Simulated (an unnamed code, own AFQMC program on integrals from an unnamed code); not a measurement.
# AlBH₂ (singlet): AFQMC on the coupled-cluster ladder at angle Al2–B1–H3 = 137.7°, cc-pVDZ, part 2 of 2

unnamed code, Gaussian basis, and an in-house AFQMC program on its integrals; all values are calculated; cc-pVDZ, frozen cores. The steps go on from the part before.

## Step 13: Free-projection AFQMC, CID trial on RHF (settings varied)

It reads the integrals that the CCSD(T) run on this determinant wrote.

Command:

```sh
$ afqmc ham --method free --trial cid --walkers 50 --time-step 0.08 --max-blocks 60 --target-error 0.00068 --factor-cut 1e-05 --seed 7188 --times 0.0,0.48,0.96,2.0,3.04,4.0 --taylor-order 10
```

What it wrote:

```text
orbitals 36  electrons 4 4  factors 270 of 401
reference energy -267.61431215 Eh
CCSD correlation -0.17483303 Eh in 13 cycles, weight of the determinant in the CISD state 0.8322
repeat  energy at the last time / Eh  error
    10  -267.798203  0.001508
    20  -267.798126  0.000844
    30  -267.798783  0.000759
    40  -267.799312  0.000718
    50  -267.799310  0.000724
    60  -267.798954  0.000668
time / (1/Eh)  energy / Eh  error  mean overlap
  0.00  -267.789268  0.000266  1.1936
  0.48  -267.793933  0.000266  1.1981
  0.96  -267.795893  0.000316  1.1985
  2.00  -267.798413  0.000415  1.2185
  3.04  -267.798726  0.000489  1.2229
  4.00  -267.798954  0.000668  1.2058
energy -267.798954 +/- 0.000668 Eh
```

Hardware: 1 thread of Intel Xeon Platinum 8488C (Sapphire Rapids), shared host.

Energy -7287.1808 ± 0.0182 eV. Caveats: remainder of the start not in the error.

## Step 14: UHF

The input, in.yaml:

```yaml
crystal:
  periodic: [false, false, false]
  atoms:
    - {symbol: B, position_ang: [0.000000, -0.264258, 1.423257]}
    - {symbol: Al, position_ang: [0.000000, 0.126519, -0.594175]}
    - {symbol: H, position_ang: [0.000000, 0.358366, 2.445783]}
    - {symbol: H, position_ang: [0.000000, -0.910750, -1.805951]}
basis:
  gaussian: {orbitals: cc-pVDZ}
magnetization: {spin_polarized: true, initial_magnetization: 0}
hamiltonian: {xc: hf}
output: {orbitals: {seedname: orbitals}}
```

Command:

```sh
$ dft run in.yaml --threads 1 --pin off --events-out ev --progress --plain --max-ram 1382MiB
```

What it wrote, shortened:

```text
Functional definition: HF
  name "HF"
  cite "Fock, Z. Phys. 61, 126 (1930) doi:10.1007/BF01340294"
  parent pbe
[...]
401 factors; integrals over basis functions are off by at most 1.1e-3 eV
[...]
mean field -7282.79086075 eV, -267.6376276797 hartree, gradient 5.0e-6 eV, S^2 0.833154; 8 other end points of the search recorded, 0 dependent functions left out
reference -7282.79086075 eV, -267.6376276797 hartree; 10, 10 occupied and 32, 32 virtual orbitals, 401 factors
Total energy: -7282.79086075 eV, -267.6376276797 hartree
```

It took 0.96 s on 1 thread of Intel Xeon Platinum 8488C (Sapphire Rapids), shared host.

From the report: ⟨S²⟩ of the determinant 0.833 (pure singlet: 0.00). The determinant is far from a pure spin state, so its energy mixes those of several spin states (harmless only where they are near-degenerate, as at dissociation).

## Step 15: CCSD(T) on UHF

Edit in.yaml of step 14 so:

```diff
@@ -10,3 +10,2 @@
 magnetization: {spin_polarized: true, initial_magnetization: 0}
-hamiltonian: {xc: hf}
-output: {orbitals: {seedname: orbitals}}
+correlation: {method: ccsd_t, electrons: outside_noble_gas, hamiltonian_folder: ham}
```

The command is unchanged.

What it wrote, shortened:

```text
Functional definition: HF
  name "HF"
  cite "Fock, Z. Phys. 61, 126 (1930) doi:10.1007/BF01340294"
  parent pbe
[...]
401 factors; integrals over basis functions are off by at most 1.1e-3 eV
[...]
mean field -7282.79086075 eV, -267.6376276797 hartree, gradient 5.4e-6 eV, S^2 0.833154; 23 other end points of the search recorded, 0 dependent functions left out
determinant -7282.79086075 eV, -267.6376276797 hartree, with singles and doubles -7286.83089789 eV, -267.7860963060 hartree
determinant -7282.78515697 eV, -267.6374180697 hartree, with singles and doubles -7286.81845751 eV, -267.7856391306 hartree
determinant -7282.62902827 eV, -267.6316804456 hartree, with singles and doubles -7286.63037151 eV, -267.7787270975 hartree
determinant -7282.59072540 eV, -267.6302728410 hartree, with singles and doubles -7286.87077655 eV, -267.7875618196 hartree
[...]
determinant -7282.62902827 eV, -267.6316804456 hartree, with singles and doubles -7286.64211992 eV, -267.7791588435 hartree
determinant -7282.59072540 eV, -267.6302728410 hartree, with singles and doubles -7286.90803813 eV, -267.7889311577 hartree
determinant -7282.15641277 eV, -267.6143121463 hartree, with singles and doubles -7286.91401067 eV, -267.7891506445 hartree
6 core orbitals not correlated: weight in the atoms' cores, before any rotation towards them, 1.000 or more for the frozen orbitals, at most 0.000 for the correlated occupied ones
reference -7282.79086075 eV, -267.6376276797 hartree; 4, 4 occupied and 32, 32 virtual orbitals, 401 factors
second order -2.92541592 eV of doubles, -0.00000000 eV of singles
cycle   1  -4.08185513 eV  change    2.0e-6 eV  update   7.0e-6
[...]
cycle   5  -4.08183688 eV  change    3.2e-6 eV  update   4.6e-6
perturbative correction -0.17990142 eV, -0.0066112553 hartree
Total energy: -7287.05259906 eV, -267.7942436738 hartree
```

It took 7 s on 1 thread of Intel Xeon Platinum 8488C (Sapphire Rapids), shared host.

From the report: ⟨S²⟩ of the determinant 0.833 (pure singlet: 0.00); correlation -4.2617 eV; T1 0.094; largest double amplitude 0.21. The determinant is far from a pure spin state, so its energy mixes those of several spin states (harmless only where they are near-degenerate, as at dissociation).

This run also writes the integrals to the folder ham.

## Step 16: CCSDT(Q) on UHF

Edit in.yaml of step 15 so:

```diff
@@ -10,2 +10,2 @@
 magnetization: {spin_polarized: true, initial_magnetization: 0}
-correlation: {method: ccsd_t, electrons: outside_noble_gas, hamiltonian_folder: ham}
+correlation: {method: ccsdt_q, electrons: outside_noble_gas}
```

The command is unchanged.

What it wrote, shortened:

```text
Functional definition: HF
  name "HF"
  cite "Fock, Z. Phys. 61, 126 (1930) doi:10.1007/BF01340294"
  parent pbe
[...]
768 factors; integrals over basis functions are off by at most 1.8e-7 eV
[...]
mean field -7282.79088881 eV, -267.6376287107 hartree, gradient 4.3e-6 eV, S^2 0.833158; 24 other end points of the search recorded, 0 dependent functions left out
determinant -7282.79088881 eV, -267.6376287107 hartree, with singles and doubles -7286.83091943 eV, -267.7860970976 hartree
determinant -7282.78518449 eV, -267.6374190810 hartree, with singles and doubles -7286.81847652 eV, -267.7856398292 hartree
determinant -7282.62905940 eV, -267.6316815897 hartree, with singles and doubles -7286.63039789 eV, -267.7787280671 hartree
determinant -7282.59075451 eV, -267.6302739109 hartree, with singles and doubles -7286.87080148 eV, -267.7875627361 hartree
[...]
determinant -7282.62905940 eV, -267.6316815897 hartree, with singles and doubles -7286.64214714 eV, -267.7791598440 hartree
determinant -7282.59075451 eV, -267.6302739109 hartree, with singles and doubles -7286.90806187 eV, -267.7889320300 hartree
determinant -7282.15643373 eV, -267.6143129166 hartree, with singles and doubles -7286.91403536 eV, -267.7891515518 hartree
6 core orbitals not correlated: weight in the atoms' cores, before any rotation towards them, 1.000 or more for the frozen orbitals, at most 0.000 for the correlated occupied ones
reference -7282.79088881 eV, -267.6376287107 hartree; 4, 4 occupied and 32, 32 virtual orbitals, 768 factors
second order -2.92544235 eV of doubles, -0.00000000 eV of singles
cycle   1  -3.56011384 eV  change   -6.3e-1 eV  update   8.3e-2
[...]
cycle  65  -4.36321214 eV  change   -2.3e-7 eV  update   3.4e-7
perturbative correction -0.02354124 eV, -0.0008651245 hartree
Total energy: -7287.17764219 eV, -267.7988389240 hartree
```

Wall time 30 s (1 thread of Intel Xeon Platinum 8488C (Sapphire Rapids), shared host).

From the report: ⟨S²⟩ of the determinant 0.833 (pure singlet: 0.00); correlation -4.3868 eV; T1 0.144; largest double amplitude 0.34. The determinant is far from a pure spin state, so its energy mixes those of several spin states (harmless only where they are near-degenerate, as at dissociation).

## Step 17: Phaseless AFQMC, CISD trial on UHF

It reads the integrals that the CCSD(T) run on this determinant wrote.

Command:

```sh
$ afqmc ham --method phaseless --trial cisd --walkers 70 --populations 1 --least-time 40 --time-step 0.005 --steps-per-block 50 --equilibration-blocks 28 --max-blocks 300 --target-error 0.00034 --factor-cut 1e-05 --start spin_pure --seed 9054 --release-times 0.24,0.51,0.99,1.62,2.4 --release-step 0.03 --release-every 4 --taylor-order 6
```

What it wrote:

```text
orbitals 36  electrons 4 4  factors 270 of 401
reference energy -267.63762768 Eh
CCSD correlation -0.15000429 Eh in 33 cycles, weight of the determinant in the CISD state 0.7265
energy of the start -267.757312 Eh
 block  time / (1/Eh)  mean weight  energy / Eh
     1     0.250  1.0002  -267.768464
     2     0.500  1.0000  -267.776990
     3     0.750  1.0004  -267.781385
     4     1.000  1.0004  -267.785220
     5     1.250  1.0007  -267.786835
     6     1.500  1.0000  -267.789410
     7     1.750  1.0000  -267.795081
     8     2.000  1.0017  -267.793600
     9     2.250  0.9999  -267.796749
    10     2.500  0.9990  -267.797419
    17     4.250  1.0005  -267.798265
    25     6.250  0.9997  -267.796218
    33     8.250  0.9984  -267.797821
    41    10.250  1.0008  -267.793672
    49    12.250  1.0001  -267.804994
    57    14.250  1.0010  -267.799319
    65    16.250  1.0001  -267.797935
    73    18.250  1.0022  -267.809052
    81    20.250  0.9998  -267.797863
    89    22.250  1.0018  -267.799487
    97    24.250  1.0014  -267.799071
   105    26.250  1.0007  -267.792914
   113    28.250  1.0002  -267.801530
   121    30.250  1.0002  -267.800678
   129    32.250  0.9999  -267.797706
   137    34.250  1.0003  -267.800621
   145    36.250  1.0012  -267.797107
   153    38.250  1.0013  -267.800039
   161    40.250  0.9999  -267.801595
   169    42.250  0.9982  -267.810636
   177    44.250  1.0017  -267.803710
   185    46.250  0.9979  -267.795181
   193    48.250  1.0009  -267.798355
   201    50.250  0.9991  -267.797808
   209    52.250  1.0009  -267.792131
   217    54.250  0.9992  -267.795474
   225    56.250  1.0011  -267.790174
   233    58.250  1.0019  -267.793758
   241    60.250  1.0005  -267.798538
   249    62.250  1.0003  -267.794297
   257    64.250  1.0008  -267.799564
   265    66.250  1.0006  -267.803543
   273    68.250  0.9978  -267.804304
   281    70.250  0.9989  -267.799288
   289    72.250  1.0000  -267.792186
   297    74.250  1.0008  -267.798975
   305    76.250  1.0003  -267.793772
   313    78.250  1.0000  -267.792473
   321    80.250  0.9998  -267.791202
blocks merged  error / Eh  count
     1  0.000290  300
     2  0.000370  150
     4  0.000474  75
     8  0.000615  37
    16  0.000675  18
    32  0.000709  9
released: time / (1/Eh)  energy / Eh  error  mean overlap
  0.24  -267.799050  0.000694  0.9858
  0.51  -267.799328  0.000743  0.9825
  0.99  -267.798411  0.000723  0.9857
  1.62  -267.799717  0.000763  0.9824
  2.40  -267.798991  0.000769  0.9865
energy -267.798533 +/- 0.000675 Eh
```

Energy -7287.1693 ± 0.0184 eV. Caveats: constraint bias not in the error; error above the target.

## Step 18: Phaseless AFQMC, single-determinant trial on UHF

It reads the integrals that the CCSD(T) run on this determinant wrote.

Command:

```sh
$ afqmc ham --method phaseless --trial hf --walkers 140 --populations 1 --least-time 40 --time-step 0.005 --steps-per-block 20 --equilibration-blocks 112 --max-blocks 600 --target-error 0.00102 --factor-cut 1e-05 --start spin_pure --seed 2093 --taylor-order 6
```

What it wrote:

```text
orbitals 36  electrons 4 4  factors 270 of 401
reference energy -267.63762768 Eh
CCSD correlation -0.15000429 Eh in 33 cycles, weight of the determinant in the CISD state 0.7265
energy of the start -267.644063 Eh
 block  time / (1/Eh)  mean weight  energy / Eh
     1     0.100  0.9988  -267.666438
     2     0.200  1.0012  -267.685705
     3     0.300  1.0006  -267.702337
     4     0.400  1.0017  -267.717219
     5     0.500  1.0003  -267.727698
     6     0.600  1.0002  -267.736020
     7     0.700  1.0006  -267.739861
     8     0.800  1.0013  -267.746995
     9     0.900  1.0027  -267.749648
    10     1.000  0.9995  -267.757621
    18     1.800  1.0002  -267.784212
    35     3.500  0.9996  -267.789446
    52     5.200  0.9998  -267.799307
    69     6.900  1.0002  -267.793411
    86     8.600  0.9995  -267.787097
   103    10.300  0.9999  -267.797644
   120    12.000  1.0000  -267.794389
   137    13.700  0.9991  -267.791683
   154    15.400  1.0004  -267.797636
   171    17.100  1.0017  -267.797631
   188    18.800  0.9994  -267.789133
   205    20.500  1.0009  -267.787720
   222    22.200  0.9983  -267.782712
   239    23.900  1.0004  -267.778216
   256    25.600  0.9988  -267.807916
   273    27.300  1.0014  -267.797752
   290    29.000  0.9974  -267.812706
   307    30.700  1.0002  -267.785874
   324    32.400  0.9997  -267.798346
   341    34.100  0.9995  -267.795865
   358    35.800  1.0003  -267.799367
   375    37.500  0.9988  -267.790919
   392    39.200  1.0016  -267.791073
   409    40.900  1.0007  -267.799791
   426    42.600  1.0001  -267.792415
   443    44.300  0.9949  -267.818831
   460    46.000  0.9991  -267.787730
   477    47.700  0.9999  -267.823118
   494    49.400  0.9991  -267.796491
   511    51.100  1.0024  -267.792613
   528    52.800  0.9998  -267.800288
   545    54.500  1.0006  -267.793761
   562    56.200  1.0003  -267.802662
   579    57.900  0.9990  -267.802042
   596    59.600  0.9989  -267.790169
   613    61.300  1.0003  -267.796064
   630    63.000  0.9986  -267.811071
   647    64.700  0.9999  -267.796660
   664    66.400  1.0008  -267.789139
   681    68.100  0.9995  -267.804959
   698    69.800  1.0007  -267.802899
blocks merged  error / Eh  count
     1  0.000405  600
     2  0.000529  300
     4  0.000701  150
     8  0.000871  75
    16  0.001065  37
    32  0.001080  18
    64  0.001186  9
energy -267.796264 +/- 0.001080 Eh
```

Hardware: 1 thread of Intel Xeon Platinum 8488C (Sapphire Rapids), shared host.

Energy -7287.1076 ± 0.0294 eV. Caveats: constraint bias not in the error.

## Step 19: Free-projection AFQMC, CISD trial on UHF

It reads the integrals that the CCSD(T) run on this determinant wrote.

Command:

```sh
$ afqmc ham --method free --trial cisd --walkers 70 --time-step 0.03 --max-blocks 80 --target-error 0.00034 --factor-cut 1e-05 --seed 1358 --times 0,0.3,0.6,1.2,1.8,2.4,3.6,4.8,6 --taylor-order 8
```

What it wrote:

```text
orbitals 36  electrons 4 4  factors 270 of 401
reference energy -267.63762768 Eh
CCSD correlation -0.15000429 Eh in 33 cycles, weight of the determinant in the CISD state 0.7265
repeat  energy at the last time / Eh  error
    10  -267.794734  0.002202
    20  -267.794361  0.001805
    30  -267.795339  0.001386
    40  -267.796236  0.001198
    50  -267.796754  0.001039
    60  -267.796522  0.000964
    70  -267.796755  0.000872
    80  -267.796666  0.000814
time / (1/Eh)  energy / Eh  error  mean overlap
  0.00  -267.787814  0.000194  1.3804
  0.30  -267.791237  0.000227  1.3736
  0.60  -267.793379  0.000244  1.3593
  1.20  -267.795180  0.000304  1.3572
  1.80  -267.795848  0.000282  1.3661
  2.40  -267.795874  0.000462  1.3909
  3.60  -267.795769  0.000525  1.4124
  4.80  -267.795388  0.000748  1.4688
  6.00  -267.796666  0.000814  1.4770
energy -267.796666 +/- 0.000814 Eh
```

Energy -7287.1185 ± 0.0221 eV. Caveats: remainder of the start not in the error; start is not spin pure; error above the target.

## Step 20: Free-projection AFQMC, CID trial on UHF (settings varied)

It reads the integrals that the CCSD(T) run on this determinant wrote.

Command:

```sh
$ afqmc ham --method free --trial cid --walkers 50 --time-step 0.08 --max-blocks 60 --target-error 0.00068 --factor-cut 1e-05 --seed 7188 --times 0.0,0.48,0.96,2.0,3.04,4.0 --taylor-order 10
```

What it wrote:

```text
orbitals 36  electrons 4 4  factors 270 of 401
reference energy -267.63762768 Eh
CCSD correlation -0.15000429 Eh in 33 cycles, weight of the determinant in the CISD state 0.7265
repeat  energy at the last time / Eh  error
    10  -267.796622  0.004116
    20  -267.796181  0.002264
    30  -267.795893  0.001682
    40  -267.796979  0.001414
    50  -267.796589  0.001267
    60  -267.796969  0.001072
time / (1/Eh)  energy / Eh  error  mean overlap
  0.00  -267.787524  0.000300  1.2126
  0.48  -267.791561  0.000312  1.2160
  0.96  -267.793423  0.000428  1.2292
  2.00  -267.795701  0.000734  1.2586
  3.04  -267.794978  0.000905  1.2834
  4.00  -267.796969  0.001072  1.2951
energy -267.796969 +/- 0.001072 Eh
```

Energy -7287.1268 ± 0.0292 eV. Caveats: remainder of the start not in the error; start is not spin pure; error above the target.

## Step 21: All levels side by side

On the RHF determinant, counted from CCSDT(Q) (a yardstick, not exact):

```csv
level,energy (eV),from CCSDT(Q) (kJ/mol),statistical error (kJ/mol)
HF,-7282.1564,+484.2,
MP2,-7285.8317,+129.5,
CCSD,-7286.9139,+25.1,
CCSD(T),-7287.1168,+5.6,
CCSDT(Q),-7287.1744,0.0,
"Phaseless AFQMC, CISD trial, step 0.005, 70 walkers",-7287.1842,-1.0,1.6
"Free-projection AFQMC, CISD trial, step 0.03, 70 walkers",-7287.1887,-1.4,2.2
"Free-projection AFQMC, CID trial, step 0.08, 50 walkers",-7287.1808,-0.6,1.8
```

On the UHF determinant, counted from CCSDT(Q) (a yardstick, not exact):

```csv
level,energy (eV),from CCSDT(Q) (kJ/mol),statistical error (kJ/mol)
HF,-7282.7909,+423.3,
MP2,-7285.7163,+141.0,
CCSD,-7286.8727,+29.4,
CCSD(T),-7287.0526,+12.1,
CCSDT(Q),-7287.1776,0.0,
"Phaseless AFQMC, CISD trial, step 0.005, 70 walkers",-7287.1693,+0.8,1.8
"Phaseless AFQMC, single-determinant trial, step 0.005, 140 walkers",-7287.1076,+6.8,2.8
"Free-projection AFQMC, CISD trial, step 0.03, 70 walkers",-7287.1185,+5.7,2.1
"Free-projection AFQMC, CID trial, step 0.08, 50 walkers",-7287.1268,+4.9,2.8
```

The functionals' totals stand on their own zeros and serve differences with other points: PBE -7296.619 eV; r2SCAN -7300.410 eV; PBE0 -7297.420 eV; B3LYP -7302.381 eV; wB97M-V -7300.384 eV; B2PLYP -7297.310 eV.

## Step 22: What came out

This closing draws on all 2 parts.

| quantity | value |
| --- | --- |
| CCSD(T) on RHF from CCSDT(Q) | +5.6 kJ/mol |
| Phaseless AFQMC, CISD trial on RHF from CCSDT(Q) | -1.0 ± 1.6 kJ/mol |
| Free-projection AFQMC, CISD trial on RHF from CCSDT(Q) | -1.4 ± 2.2 kJ/mol |
| CCSD(T) on UHF from CCSDT(Q) | +12.1 kJ/mol |
| Phaseless AFQMC, CISD trial on UHF from CCSDT(Q) | +0.8 ± 1.8 kJ/mol |
| Phaseless AFQMC, single-determinant trial on UHF from CCSDT(Q) | +6.8 ± 2.8 kJ/mol |
| Free-projection AFQMC, CISD trial on UHF from CCSDT(Q) | +5.7 ± 2.1 kJ/mol |

On RHF the phaseless walk with the CISD trial lies -1.0 kJ/mol from CCSDT(Q), within three error bars. Free projection has no constraint; at the last time it gives -1.4 ± 2.2 kJ/mol. On UHF the phaseless walk with the CISD trial lies +0.8 kJ/mol from CCSDT(Q), within three error bars. Free projection has no constraint; at the last time it gives +5.7 ± 2.1 kJ/mol, and from a start that isn't spin pure other spins can mix in. Error bars are statistical and leave out the constraint, the time step and what remains of the start.
